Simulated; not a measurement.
# AlN2H5: trial inputs and their diagnosis

3 inputs were typed for AlN2H5. Each is run as it stands; the log then has to tell whether the result can be used.

Computed with an electronic-structure code, Gaussian basis. Level: the settings change from run to run.

**1. The relaxed structure**

The structure was relaxed beforehand with PBE0-D4 in a triple-zeta def2 set.

SMILES `[NH2][AlH][NH2]`, 8 atoms, charge 0, spin multiplicity 1.

Atoms are counted from 1 here; the program's logs count them from 0.

Bond lengths: N1–Al2 1.769 Å, N1–H4 1.006 Å, N1–H5 1.007 Å, Al2–N3 1.769 Å, Al2–H6 1.580 Å, N3–H7 1.006 Å, N3–H8 1.007 Å. Angles: Al2–N1–H4 126.5°, Al2–N1–H5 123.5°, H4–N1–H5 110.1°, N1–Al2–N3 120.4°, N1–Al2–H6 119.8°, N3–Al2–H6 119.8°, Al2–N3–H7 126.5°, Al2–N3–H8 123.5°, H7–N3–H8 110.1°.

**2. Attempt 1**

in.yaml

```yaml
crystal:
  periodic: [false, false, false]
  atoms:
    - {symbol: N, position_ang: [-0.684658, 0.461957, -0.607514]}
    - {symbol: Al, position_ang: [0.160918, 0.286930, 0.160321]}
    - {symbol: N, position_ang: [0.557459, -0.677559, 0.444921]}
    - {symbol: H, position_ang: [-0.846240, -0.049399, -1.075856]}
    - {symbol: H, position_ang: [-0.932651, 1.085684, -0.791324]}
    - {symbol: H, position_ang: [0.564344, 1.231413, 0.594486]}
    - {symbol: H, position_ang: [0.349656, -1.204660, 0.210244]}
    - {symbol: H, position_ang: [1.036682, -0.771617, 1.023877]}
basis:
  gaussian: {orbitals: def2-TZVPD, fitting: {mean_field: def2-universal-jkfit}, final_grid: {core_spheres: 20, valence_spheres: 16, degree: 47}, nuclear_model: gaussian}
hamiltonian: {xc: {name: PBE0}, dispersion: d3bj}
output: {forces: true}
```

Launch:

```sh
> dft run in.yaml --threads 4 --pin off --events-out ev --progress --plain --max-ram 10444MiB
```

What it wrote (excerpt; [...] marks lines left out):

```text
Functional definition: PBE0
  name "PBE0"
  cite "Adamo & Barone, J. Chem. Phys. 110, 6158 (1999) doi:10.1063/1.478522"
  cite "Perdew, Burke & Ernzerhof, Phys. Rev. Lett. 77, 3865 (1996) doi:10.1103/PhysRevLett.77.3865"
  parent pbe
[...]
372 factors; integrals over basis functions are off by at most 4.0e-1 eV
[...]
mean field -9593.56803880 eV, -352.5571226719 hartree, gradient 3.5e-5 eV, S^2 0.000000; 0 other end points of the search recorded, 0 dependent functions left out
[...]
reference -9593.56807808 eV, -352.5571241155 hartree; 16, 16 occupied and 146, 146 virtual orbitals, 372 factors
Total energy: -9593.68184459 eV, -352.5613049575 hartree
Atom 0 at    -0.684658     0.461957    -0.607514 Å, force   -33.440610     1.696299   -17.815878 eV/Å
Atom 1 at     0.160918     0.286930     0.160321 Å, force    10.866022    72.287201    16.955561 eV/Å
Atom 2 at     0.557459    -0.677559     0.444921 Å, force    49.231367   -29.352720    38.575354 eV/Å
Atom 3 at    -0.846240    -0.049399    -1.075856 Å, force    -9.960056   -26.520487   -25.214133 eV/Å
Atom 4 at    -0.932651     1.085684    -0.791324 Å, force   -16.094584    37.557983   -11.811928 eV/Å
Atom 5 at     0.564344     1.231413     0.594486 Å, force     6.869295    15.599344     7.565842 eV/Å
Atom 6 at     0.349656    -1.204660     0.210244 Å, force   -24.454939   -66.520373   -28.017053 eV/Å
Atom 7 at     1.036682    -0.771617     1.023877 Å, force    16.983505    -4.747246    19.762235 eV/Å
Dipole moment:    -0.117440    -0.402935    -0.190418 e Å
```

It took 1.8 s on 4 threads of Intel Xeon Platinum 8259CL at 2.50GHz, shared host.

Diagnosis: It ended without an error, which proves nothing about the input. The geometry is squeezed well below its size. The shortest distance is 0.61 Å (N3–H7), against 1.01 Å in the relaxed molecule. Its energy is no property of the relaxed molecule. To mend it, use the relaxed coordinates.

**3. Attempt 2**

in.yaml

```yaml
crystal:
  periodic: [false, false, false]
  atoms:
    - {symbol: N, position_ang: [-0.978083, 0.659938, -1.012524]}
    - {symbol: Al, position_ang: [0.229882, 0.478217, 0.267202]}
    - {symbol: N, position_ang: [0.796370, -1.129266, 0.741535]}
    - {symbol: H, position_ang: [-1.410399, -0.082332, -1.536937]}
    - {symbol: H, position_ang: [-1.332359, 1.550977, -1.318874]}
    - {symbol: H, position_ang: [0.806206, 1.759161, 0.990809]}
    - {symbol: H, position_ang: [0.499508, -2.007767, 0.350407]}
    - {symbol: H, position_ang: [1.480975, -1.286029, 1.462682]}
basis:
  gaussian: {orbitals: x2c-TZVPPall, final_grid: {core_spheres: 1, valence_spheres: 1, degree: 3}}
hamiltonian: {xc: {name: r2SCAN}}
accuracy: high
```

Launched as before.

What it wrote:

```text
Functional definition: r2SCAN
  name "r2SCAN"
  cite "Furness, Kaplan, Ning, Perdew & Sun, J. Phys. Chem. Lett. 11, 8208 (2020) doi:10.1021/acs.jpclett.0c02405"
  cite "Furness, Kaplan, Ning, Perdew & Sun, J. Phys. Chem. Lett. 11, 9248 (2020) doi:10.1021/acs.jpclett.0c03077"
  parent r2scan
  parameter k0 = 0.174
  parameter k1 = 0.065
  parameter a1 = 4.9479
  exchange = r2scan_x(k0 = k0, k1 = k1, a1 = a1)
  correlation = r2scan_c
3045 factors; integrals over basis functions are off by at most 4.9e-8 eV
mean field evaluation 1: about -9656.0689 eV, gradient 9.6e1 eV
mean field evaluation 2: about -9617.3853 eV, gradient 1.5e2 eV
mean field evaluation 4: about -9673.0521 eV, gradient 3.6e0 eV
mean field evaluation 8: about -9731.8403 eV, gradient 8.8e1 eV
mean field evaluation 16: about -9781.6597 eV, gradient 1.6e1 eV
mean field -9800.44395225 eV, -360.1596722655 hartree, gradient 2.7e-8 eV, S^2 0.000000; 0 other end points of the search recorded, 0 dependent functions left out
reference -9800.44395226 eV, -360.1596722660 hartree; 16, 16 occupied and 158, 158 virtual orbitals, 3045 factors
Total energy: -9800.44395226 eV, -360.1596722660 hartree
Relativity: scalar
```

Run time: 5.5 s. Hardware: 4 threads of Intel Xeon Platinum 8259CL at 2.50GHz, shared host; peak memory 0.63 GiB.

**Diagnosis.** The run converged, but a converged run isn't a right one. The integration grid is far too coarse. Its energy carries the error of the grid. Fix: drop final_grid and take the default grid.

**4. Attempt 3**

in.yaml

```yaml
crystal:
  periodic: [true, true, true]
  atoms:
    - {symbol: N, position_ang: [-0.965161, 0.685613, -1.032210]}
    - {symbol: Al, position_ang: [0.126616, 0.522570, 0.204960]}
    - {symbol: N, position_ang: [0.884068, -0.997011, 0.693171]}
    - {symbol: H, position_ang: [-1.402165, -0.130662, -1.576555]}
    - {symbol: H, position_ang: [-1.314165, 1.748626, -1.422908]}
    - {symbol: H, position_ang: [0.862761, 1.779667, 0.853913]}
    - {symbol: H, position_ang: [0.437519, -2.052366, 0.397285]}
    - {symbol: H, position_ang: [1.515556, -1.313543, 1.476696]}
basis:
  gaussian: {orbitals: def2-mTZVPP}
hamiltonian: {xc: {name: PBE-QIDH}, pseudopotentials: {relativity: none}}
accuracy: high
output: {forces: true}
```

Launched as before.

What it wrote:

```text
Error: YAML parse error: error: line 2 column 3: crystal: missing field `lattice` (a structure is typed as `lattice` and `atoms`, a molecule's as `atoms` in Å alone, or read from a run's directory, `checkpoint`)
 --> <input>:2:3
  |
1 | crystal:
2 |   periodic: [true, true, true]
  |   ^ crystal: missing field `lattice` (a structure is typed as `lattice` and `atoms`, a molecule's as `atoms` in Å alone, or read from a run's directory, `checkpoint`)
3 |   atoms:
4 |     - {symbol: N, position_ang: [-0.965161, 0.685613, -1.032210]}
  |
```

It took 0.05 s on 4 threads of Intel Xeon Platinum 8259CL at 2.50GHz, shared host.

Diagnosis: Refused before any calculation. The molecule is marked periodic without a cell. Its coordinates are also moved off the relaxed structure. To mend it, set periodic to false, or give a lattice.

**5. Summary**

| attempt | level | ended | cause | time |
| --- | --- | --- | --- | --- |
| 1 | PBE0/def2-TZVPD | converged | the geometry is squeezed well below its size | 1.8 s |
| 2 | r2SCAN/x2c-TZVPPall | converged | the integration grid is far too coarse | 5.5 s |
| 3 | PBE-QIDH/def2-mTZVPP | refused | the molecule is marked periodic without a cell | 0.05 s |

In words: 2 converged, 1 refused. A refusal costs next to no computing time. The dangerous case is the input that converges on a wrong geometry, charge, spin, basis or grid: often only a look at the input shows it.
